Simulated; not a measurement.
# Enthalpy of formation of some cubic alkali halides

Method: rVV10 in the unnamed code (plane waves, PAW). References are measured values at room or unstated temperature, uncorrected unless marked, so that the deviations hold thermal and zero-point effects besides the level's error.

Values in eV/atom.

```csv
solid,reference,rVV10,deviation (eV/atom)
rock-salt KI,-1.699,-1.517,+0.182
CsCl-type CsCl,-2.295,-2.203,+0.092
rock-salt RbCl,-2.26,-2.150,+0.110
rock-salt KCl,-2.263,-2.170,+0.093
rock-salt LiCl,-2.12,-2.040,+0.080
rock-salt NaI,-1.492,-1.300,+0.192
```

Over these 6 solids the mean deviation is +0.125 eV/atom, the mean absolute deviation 0.125 eV/atom (median 0.101 eV/atom), and the worst case rock-salt NaI at +0.192 eV/atom; the value is above the reference in 6 of 6 cases.

Spin–orbit coupling is left out, also for the solids with elements from indium on (rock-salt KI, CsCl-type CsCl, rock-salt NaI); its size isn't shown.

Formation is from the elements' reference phases, gases as molecules.

Differences are worked out from the printed values.

The solid named is at each level's own relaxed cell; a reference phase can be a single point on another level's cell. The unnamed code's density-functional and Hartree–Fock values are scalar-relativistic unless marked +SOC, with PAW data made under PBE.

Not in this set, of the alkali halides with a reference value in our tables and a result at some level: 3 for no value at rVV10 (not run, a failed fit, an unstable or unbound cell, or a value held back for tests); 3 for a doubt noted on the run at rVV10; 3 for a reference of another kind, counted apart. These can be a level's best or worst cases. At least 2 more with a reference value are held back for tests. Solids without a released value at any level aren't counted. Sums of energies from LAMMPS, tight-binding programs and other DFT programs aren't taken. Layered and molecular crystals are counted apart.

References as tabulated in NASA TM-4513; Zhang et al. (2018), doi:10.1038/s41524-018-0065-z; Wang et al. (2021), doi:10.1038/s41598-021-94550-5; Friedrich et al. (2018), arXiv:1811.08952.

The unnamed code is an electronic-structure program.
